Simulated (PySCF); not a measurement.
# SiS (SMILES [Si-]#[S+]) at M06-2X/cc-pVTZ

What is the energy change on altering one bond length of SiS at M06-2X/cc-pVTZ? The job is set up through a Python script.

The calculation is run with PySCF 2.14.0.

6 further runs of the same task are left out: 6 set aside as unsound or not needed.

**Measured values to compare with.**

From NIST CCCBDB, for the gas: dipole moment 1.73 D.

How close the calculation comes is told below.

## (1) Starting point

SiS: 2 atoms, total charge 0, spin state singlet. As SMILES, `[Si-]#[S+]`. Geometry: the measured bond length.

Bond lengths: Si1–S2 1.929 Å.

## (2) A single-point energy at M06-2X/cc-pVTZ

File calc.py:

```python
# silylene, thioxo-
from pyscf import gto, dft

mol = gto.M(
    atom=[
    ('Si', (0.000000, 0.000000, 0.000000)),
    ('S', (0.000000, 0.000000, 1.929321)),
],
    basis='cc-pvtz',
    spin=0,
    verbose=3,
    charge=0,
    max_memory=1860,
)

mf = dft.RKS(mol)
mf.xc = 'm06-2x'
mf.conv_tol = 1e-10
mf.grids.level = 5
mf.kernel()
if not mf.converged:
    mf = mf.newton().run(mf.mo_coeff, mf.mo_occ)

e_tot = mf.e_tot
print('E(%s) = %.9f' % ('M06-2X', e_tot))
```

Run with:

```
$ OMP_NUM_THREADS=1 python calc.py
```

Standard output:

```text
converged SCF energy = -687.688345938583
E(M06-2X) = -687.688345939
```

Run time: 7.5 s. Hardware: 1 thread of Arm Neoverse V2, shared host; peak memory 0.35 GiB.

## (3) The distorted shape at the same level

File run.py:

```python
from pyscf import gto, dft

molecule = gto.Mole()
molecule.atom = 'Si 0.000000 0.000000 -1.543479; S 0.000000 0.000000 1.929321'
molecule.verbose = 4
molecule.basis = 'cc-pvtz'
molecule.charge = 0
molecule.max_memory = 1860
molecule.build()

ks = dft.RKS(molecule)
ks.xc = 'm06-2x'
ks.grids.level = 5
ks.conv_tol = 1e-10
ks.kernel()
if not ks.converged:
    ks = ks.newton().run(ks.mo_coeff, ks.mo_occ)

etot = ks.e_tot
print(f'total energy: {etot:.8f} hartree')
```

Run with:

```
$ OMP_NUM_THREADS=1 python run.py
```

Standard output:

```text
PySCF version 2.14.0

[INPUT] num. atoms = 2
[INPUT] num. electrons = 30
[INPUT] charge = 0
[INPUT] spin (= nelec alpha-beta = 2S) = 0
[INPUT] symmetry False subgroup None
[INPUT] Mole.unit = angstrom
[INPUT] Symbol           X                Y                Z      unit          X                Y                Z       unit  Magmom
[INPUT]  1 Si     0.000000000000   0.000000000000  -1.543479000000 AA    0.000000000000   0.000000000000  -2.916752589018 Bohr   0.0
[INPUT]  2 S      0.000000000000   0.000000000000   1.929321000000 AA    0.000000000000   0.000000000000   3.645888296372 Bohr   0.0

nuclear repulsion = 34.1326005661368
number of shells = 18
number of NR pGTOs = 118
number of NR cGTOs = 68
basis = cc-pvtz
ecp = {}

******** <class 'pyscf.dft.rks.RKS'> ********
method = RKS
initial guess = minao
damping factor = 0
level_shift factor = 0
DIIS = <class 'pyscf.scf.diis.CDIIS'>
diis_start_cycle = 1
diis_space = 8
diis_damp = 0
SCF conv_tol = 1e-10
SCF conv_tol_grad = None
SCF max_cycles = 50
direct_scf = True
direct_scf_tol = 1e-13
XC library pyscf.dft.libxc version 7.0.0
    S. Lehtola, C. Steigemann, M. J.T. Oliveira, and M. A.L. Marques.,  SoftwareX 7, 1–5 (2018)
XC functionals = m06-2x
    Y. Zhao and D. G. Truhlar.,  Theor. Chem. Acc. 120, 215 (2008)
    Y. Zhao and D. G. Truhlar.,  Theor. Chem. Acc. 120, 215 (2008)
radial grids:
    Treutler-Ahlrichs [JCP 102, 346 (1995); DOI:10.1063/1.469408] (M4) radial grids

becke partition: Becke, JCP 88, 2547 (1988); DOI:10.1063/1.454033
pruning grids: <function nwchem_prune>
grids dens level: 5
symmetrized grids: False
atomic radii adjust function: <function treutler_atomic_radii_adjust>
small_rho_cutoff = 0
Set gradient conv threshold to 1e-05
Initial guess from minao.
tot grids = 86600
init E= -687.179310281356
  HOMO = -0.286228273686295  LUMO = -0.104411081817471  gap/eV = 4.94750
cycle= 1 E= -686.900477245219  delta_E= 0.279  |g|= 0.739  |ddm|= 0.954
  HOMO = -0.249598207948146  LUMO = -0.0340008019017635  gap/eV = 5.86670
cycle= 2 E= -682.031804052233  delta_E= 4.87  |g|= 2.24  |ddm|= 3.02
  HOMO = -0.211472303271911  LUMO = -0.114216376625429  gap/eV = 2.64647
cycle= 3 E= -683.876747735954  delta_E= -1.84  |g|= 1.95  |ddm|= 1.28
  HOMO = -0.205354255414251  LUMO = -0.150106027848552  gap/eV = 1.50338
cycle= 4 E= -684.863216912483  delta_E= -0.986  |g|= 2.03  |ddm|= 0.494
  HOMO = -0.217306456723266  LUMO = -0.126102173465057  gap/eV = 2.48179
cycle= 5 E= -684.326981089964  delta_E= 0.536  |g|= 2.03  |ddm|= 0.256
  HOMO = -0.207173409348121  LUMO = -0.17056246065073  gap/eV = 0.99623
cycle= 6 E= -687.280604765393  delta_E= -2.95  |g|= 0.637  |ddm|= 1.56
  HOMO = -0.232885388262962  LUMO = -0.154383290809739  gap/eV = 2.13615
cycle= 7 E= -687.027327501282  delta_E= 0.253  |g|= 1.06  |ddm|= 0.291
  HOMO = -0.234845962006206  LUMO = -0.157722432537539  gap/eV = 2.09864
cycle= 8 E= -687.121018100616  delta_E= -0.0937  |g|= 0.925  |ddm|= 0.149
  HOMO = -0.248856768684555  LUMO = -0.151661937311006  gap/eV = 2.64481
cycle= 9 E= -687.413380239576  delta_E= -0.292  |g|= 0.113  |ddm|= 0.642
  HOMO = -0.251002186997197  LUMO = -0.149953749062243  gap/eV = 2.74967
cycle= 10 E= -687.416978020881  delta_E= -0.0036  |g|= 0.0872  |ddm|= 0.0712
  HOMO = -0.248695973733941  LUMO = -0.150895058533072  gap/eV = 2.66130
cycle= 11 E= -687.421111381771  delta_E= -0.00413  |g|= 0.0306  |ddm|= 0.109
  HOMO = -0.252865720918908  LUMO = -0.149847525584951  gap/eV = 2.80327
cycle= 12 E= -687.422268591433  delta_E= -0.00116  |g|= 0.0547  |ddm|= 0.151
  HOMO = -0.254874725722166  LUMO = -0.147791935190908  gap/eV = 2.91387
cycle= 13 E= -687.423132470352  delta_E= -0.000864  |g|= 0.0678  |ddm|= 0.152
  HOMO = -0.253223024173518  LUMO = -0.148667346913739  gap/eV = 2.84510
cycle= 14 E= -687.425589660641  delta_E= -0.00246  |g|= 0.0103  |ddm|= 0.0822
  HOMO = -0.25338605878722  LUMO = -0.148072199107084  gap/eV = 2.86574
cycle= 15 E= -687.4255979269  delta_E= -8.27e-06  |g|= 0.0184  |ddm|= 0.0242
  HOMO = -0.253239276208554  LUMO = -0.146288260556666  gap/eV = 2.91029
cycle= 16 E= -687.426530220844  delta_E= -0.000932  |g|= 0.0136  |ddm|= 0.205
  HOMO = -0.253194184758306  LUMO = -0.146186374377418  gap/eV = 2.91183
cycle= 17 E= -687.426602884949  delta_E= -7.27e-05  |g|= 0.00528  |ddm|= 0.0121
  HOMO = -0.25280116036259  LUMO = -0.145563156815725  gap/eV = 2.91809
cycle= 18 E= -687.426664174543  delta_E= -6.13e-05  |g|= 0.00533  |ddm|= 0.0538
  HOMO = -0.252656909912851  LUMO = -0.145427605768238  gap/eV = 2.91786
cycle= 19 E= -687.426681432164  delta_E= -1.73e-05  |g|= 0.000346  |ddm|= 0.0088
  HOMO = -0.252646574530707  LUMO = -0.14531635195359  gap/eV = 2.92060
cycle= 20 E= -687.426682183754  delta_E= -7.52e-07  |g|= 0.000365  |ddm|= 0.00829
  HOMO = -0.252644964756443  LUMO = -0.145326468800457  gap/eV = 2.92029
cycle= 21 E= -687.426682262387  delta_E= -7.86e-08  |g|= 7.56e-06  |ddm|= 0.000913
  HOMO = -0.252645527639219  LUMO = -0.145326153005765  gap/eV = 2.92031
cycle= 22 E= -687.426682262415  delta_E= -2.82e-11  |g|= 2.8e-06  |ddm|= 1.38e-05
  HOMO = -0.252644645111908  LUMO = -0.145326877812354  gap/eV = 2.92027
Extra cycle  E= -687.426682262359  delta_E= 5.59e-11  |g|= 1.12e-05  |ddm|= 1.42e-05
converged SCF energy = -687.426682262359
total energy: -687.42668226 hartree
```

Run time: 14 s. Hardware: 1 thread of Arm Neoverse V2, shared host; peak memory 0.35 GiB.

## (4) Outcome

Level: M06-2X/cc-pVTZ.

| quantity | value |
| --- | --- |
| first shape: total energy | -687.68835 Eh |
| first shape: dipole moment | 1.95 D |
| first shape: HOMO energy | -9.02 eV |
| first shape: LUMO energy | -1.48 eV |
| first shape: HOMO–LUMO gap | 7.54 eV |
| distorted shape: total energy | -687.42668 Eh |
| distorted shape: dipole moment | 6.87 D |
| distorted shape: HOMO energy | -6.87 eV |
| distorted shape: LUMO energy | -3.95 eV |
| distorted shape: HOMO–LUMO gap | 2.92 eV |
| energy change with the Si1–S2 bond stretched from 1.929 to 3.473 Å | 7.120 eV |

What this shows: One bond (distorted shape) is far stretched, which a spin-restricted single reference describes badly; a broken-symmetry solution may lie lower. With the Si1–S2 bond stretched from 1.929 to 3.473 Å the energy rises by 7.12 eV (687 kJ/mol). The first shape isn't relaxed at this level, so the change isn't measured from a minimum. A restricted reference can't describe the breaking bond well at this length. The measured dipole moment is 1.73 D (NIST CCCBDB); the computed value is 0.22 D (13 %) too high.
